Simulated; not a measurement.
A calculation on rock-salt SnTe (cubic form, which distorts at low temperature) returned lattice constant a 6.371 Å, formation enthalpy -0.324 eV/atom.

For reference: lattice constant a 6.316 Å (measured, room temperature, not corrected to a static lattice; as tabulated in Maiti et al. (2022), arXiv:2109.01420); formation enthalpy -0.315 ± 0.004 eV/atom (measured, 298 K, copied from a table, unchecked, not corrected to a static lattice; as tabulated in Wang et al. (2021), doi:10.1038/s41598-021-94550-5).

Problem. Which level of theory produced these numbers?
(A) rVV10
(B) LDA
(C) PBE
(D) r²SCAN

Solution. D, r²SCAN

The others give: PBE 6.410 Å, -0.308 eV/atom; LDA 6.235 Å, -0.272 eV/atom; rVV10 6.464 Å, -0.326 eV/atom.

Unless a cell is named, each level is at its own relaxed cell (LDA 30.30, PBE 32.92, r²SCAN 32.33, rVV10 33.77 Å³/atom).

Caveats: an element that serves as reference relaxed to a cell well above its measured volume (r²SCAN); symmetry holds this phase in the static calculation, where it need not be a minimum (PBE, LDA, rVV10, r²SCAN). The program's density-functional and Hartree–Fock values are scalar-relativistic unless marked +SOC, with PAW data made under PBE.
